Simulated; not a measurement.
# CH2Al (sextet): the correlation ladder, def2-QZVPP

Aim: climb from Hartree-Fock through coupled cluster for CH2Al (sextet) at one geometry and basis, and see what each rung misses.

The runs use an electronic-structure code, Gaussian basis; def2-QZVPP, core rule «outside noble gas», up to 6 orbitals frozen.

Plan: UHF; ROHF; CCSD(T) on UHF.

## Step 1: The geometry

The geometry is a PBE0/def2-TZVP stationary point (not a proven minimum) of the parent state, kept for this charge and spin.

4 atoms, charge 0, spin multiplicity 6.

Atoms are counted from 1 here; the program's logs count them from 0.

Bond lengths: Al1–C2 1.923 Å, Al1–H3 1.613 Å, C2–H4 1.088 Å. Angles: C2–Al1–H3 117.5°, Al1–C2–H4 152.8°.

In the tables R marks a restricted open-shell determinant and U an unrestricted one; energies count from the table's Hartree-Fock row.

## Step 2: UHF

in.yaml reads:

```yaml
crystal:
  periodic: [false, false, false]
  atoms:
    - {symbol: Al, position_ang: [0.000000, -0.074388, 0.613390]}
    - {symbol: C, position_ang: [0.000000, 0.010117, -1.308029]}
    - {symbol: H, position_ang: [0.000000, 1.321704, 1.420502]}
    - {symbol: H, position_ang: [0.000000, 0.549036, -2.253748]}
basis:
  gaussian: {orbitals: "def2-QZVPP.json"}
magnetization: {spin_polarized: true, initial_magnetization: 5}
hamiltonian: {xc: hf}
output: {orbitals: {seedname: orbitals}}
```

Started as:

```bash
$ dft run in.yaml --threads 1 --pin off --events-out ev --progress --plain --max-ram 2393MiB
```

The program printed:

```text
Functional definition: HF
  name "HF"
  cite "Fock, Z. Phys. 61, 126 (1930) doi:10.1007/BF01340294"
  parent pbe
  exchange = exact_x
  correlation = 0
793 factors; their error is unknown
mean field evaluation 1: about -7635.6401 eV, gradient 1.0e1 eV
mean field evaluation 2: about -7636.7955 eV, gradient 4.2e0 eV
mean field evaluation 4: about -7637.3141 eV, gradient 1.6e0 eV
mean field evaluation 8: about -7637.6252 eV, gradient 3.1e-1 eV
mean field evaluation 16: about -7635.6795 eV, gradient 1.0e1 eV
mean field -7637.66743674 eV, -280.6791013034 hartree, gradient 1.2e-5 eV, S^2 8.772852; 0 other end points of the search recorded, 0 dependent functions left out
reference -7637.66743674 eV, -280.6791013034 hartree; 13, 8 occupied and 174, 179 virtual orbitals, 793 factors
Total energy: -7637.66743674 eV, -280.6791013034 hartree
```

Wall time 3.3 s (1 thread of Arm Neoverse V2, shared host); peak memory 0.29 GiB.

From the report: ⟨S²⟩ of the determinant 8.773 (pure sextet: 8.75).

## Step 3: ROHF

Changes to in.yaml since step 2:

```diff
@@ -9,3 +9,3 @@
   gaussian: {orbitals: "def2-QZVPP.json"}
-magnetization: {spin_polarized: true, initial_magnetization: 5}
+magnetization: {spin_polarized: false, initial_magnetization: 5}
 hamiltonian: {xc: hf}
```

Launched as before.

The program printed:

```text
Functional definition: HF
  name "HF"
  cite "Fock, Z. Phys. 61, 126 (1930) doi:10.1007/BF01340294"
  parent pbe
  exchange = exact_x
  correlation = 0
793 factors; their error is unknown
mean field evaluation 1: about -7635.1734 eV, gradient 1.1e1 eV
mean field evaluation 2: about -7636.6646 eV, gradient 5.6e0 eV
mean field evaluation 4: about -7637.1609 eV, gradient 2.9e0 eV
mean field evaluation 8: about -7637.4126 eV, gradient 2.0e-1 eV
mean field evaluation 16: about -7635.2121 eV, gradient 1.1e1 eV
mean field evaluation 32: about -7637.2299 eV, gradient 2.4e0 eV
mean field -7637.45147627 eV, -280.6711649024 hartree, gradient 1.3e-5 eV, S^2 8.750000; 0 other end points of the search recorded, 0 dependent functions left out
reference -7637.45147627 eV, -280.6711649024 hartree; 13, 8 occupied and 174, 179 virtual orbitals, 793 factors
Total energy: -7637.45147627 eV, -280.6711649024 hartree
```

Run time: 3.8 s. Hardware: 1 thread of Arm Neoverse V2, shared host; peak memory 0.28 GiB.

## Step 4: CCSD(T) on UHF

Changes to in.yaml since step 3:

```diff
@@ -9,4 +9,3 @@
   gaussian: {orbitals: "def2-QZVPP.json"}
-magnetization: {spin_polarized: false, initial_magnetization: 5}
-hamiltonian: {xc: hf}
-output: {orbitals: {seedname: orbitals}}
+magnetization: {spin_polarized: true, initial_magnetization: 5}
+correlation: {method: ccsd_t, electrons: outside_noble_gas}
```

Started as:

```bash
$ dft run in.yaml --threads 4 --pin off --events-out ev --progress --plain --max-ram 9574MiB
```

The program printed, shortened:

```text
Functional definition: HF
  name "HF"
  cite "Fock, Z. Phys. 61, 126 (1930) doi:10.1007/BF01340294"
  parent pbe
[...]
1097 factors; integrals over basis functions are off by at most 1.1e-3 eV
[...]
mean field -7637.66765157 eV, -280.6791091981 hartree, gradient 8.2e-6 eV, S^2 8.772852; 2 other end points of the search recorded, 0 dependent functions left out
determinant -7637.66765157 eV, -280.6791091981 hartree, with singles and doubles -7642.48261583 eV, -280.8560558711 hartree
determinant -7635.19343188 eV, -280.5881833015 hartree, with singles and doubles -7640.28009773 eV, -280.7751148236 hartree
determinant -7634.39010187 eV, -280.5586614682 hartree, with singles and doubles -7639.13297449 eV, -280.7329588221 hartree
6 core orbitals not correlated: weight in the atoms' cores, before any rotation towards them, 1.000 or more for the frozen orbitals, at most 0.000 for the correlated occupied ones
reference -7637.66765157 eV, -280.6791091981 hartree; 7, 2 occupied and 174, 179 virtual orbitals, 1097 factors
second order -4.07551522 eV of doubles, -0.00000000 eV of singles
cycle   1  -4.70509313 eV  change   -5.3e-1 eV  update   2.5e-2
[...]
cycle  11  -4.74821759 eV  change   -1.9e-6 eV  update   7.7e-6
perturbative correction -0.20531002 eV, -0.0075450039 hartree
Total energy: -7642.62117918 eV, -280.8611479801 hartree
```

It took 17 s on 4 threads of Arm Neoverse V2, shared host; peak memory 2.8 GiB.

From the report: ⟨S²⟩ of the determinant 8.773 (pure sextet: 8.75); correlation -4.9535 eV; T1 0.034; largest double amplitude 0.04.

## Step 5: Misses and costs

No level here is safe as a reference; UCCSD(T) serves as a yardstick only. Rows without a time are mean-field rows or come out of runs for another level: lower rungs of the coupled-cluster runs, or the Hartree-Fock search.

| method | energy from the lowest ROHF (meV) | from UCCSD(T) (meV) | time |
| --- | --- | --- | --- |
| ROHF | 0.0 | +5169.7 |  |
| UHF | -216.2 | +4953.5 |  |
| UMP2 | -4291.7 | +878.0 |  |
| UCCSD | -4964.4 | +205.3 |  |
| UCCSD(T) | -5169.7 | 0 | 17 s |

## Step 6: Summary of results

```
                    quantity       value
UCCSD(T) from the ROHF energy  -5.1697 eV
          UMP2 from UCCSD(T)  +878.0 meV
```
